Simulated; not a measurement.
We consider rock-salt EuSe, described by PBE-D4 (PAW).

Run with plane-wave cutoff 520 eV, spin-polarised with parallel moments, scalar-relativistic PAW data made under PBE.

Cell (relaxed at this level):

```
CELL_PARAMETERS angstrom
      0.00000     3.01215     3.01215
      3.01215     0.00000     3.01215
      3.01215     3.01215     0.00000
ATOMIC_POSITIONS crystal
  Eu 0.00000 0.00000 0.00000
  Se 0.50000 0.50000 0.50000
```
Starting moments (μB, in the order of the record's atoms Eu Se): 7.0 0.0.

Question: Estimate the bulk modulus B0 and pressure derivative B′ of the bulk modulus that the calculation returns.

Answer: 
* **bulk modulus B0**: 47.3 GPa
* **pressure derivative B′ of the bulk modulus**: 4.5

Measured, for comparison: bulk modulus 52 GPa (room temperature, not corrected to a static lattice; as tabulated in arXiv:1003.2039). Computed (rounded) less measured: bulk modulus -9 %.

Note: the magnetic order was assumed, not searched for or taken from measurement; the 4f shell is treated without U or exact exchange, so its levels and filling can be wrong; the volume lies 8 % below that of the published cell.

Spin–orbit coupling is not included.

The result took about 6 core-minutes (a rough figure).

The program is a quantum-chemistry and plane-wave code.
